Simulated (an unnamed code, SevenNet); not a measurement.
For rock-salt MgSe, the machine-learned potential SevenNet-0 (trained on PBE and PBE+U data) gives:

```
Property                     Result
-------------------------  --------
lattice parameter a         5.513 Å
TO(Γ) frequency            172 cm⁻¹
elastic constant C11        105 GPa
elastic constant C44       35.5 GPa
polycrystal shear modulus  32.3 GPa
```

Question: What does HSE06 (PAW; the unnamed code) give for the same quantities?

Answer: 
- lattice constant a: 5.465 Å (drops by 0.9 %)
- zone-centre TO phonon frequency: 181 cm⁻¹ (goes up by 5.2 %)
- elastic constant C11: 125 GPa (grows by 19 %)
- elastic constant C44: 46.4 GPa (increases by 31 %)
- Voigt–Reuss–Hill shear modulus: 45.4 GPa (grows by 41 %)

For comparison: lattice constant a 5.46 Å (measured, room temperature, no zero-point or thermal correction; as tabulated in Lucero et al. (2012), arXiv:1111.4515).

Changes are worked out from the printed values.

Unless a cell is named, each level is at its own relaxed cell (SevenNet-0 20.94, HSE06 20.40 Å³/atom).

The unnamed code's density-functional and Hartree–Fock values are scalar-relativistic unless marked +SOC, with PAW data made under PBE.
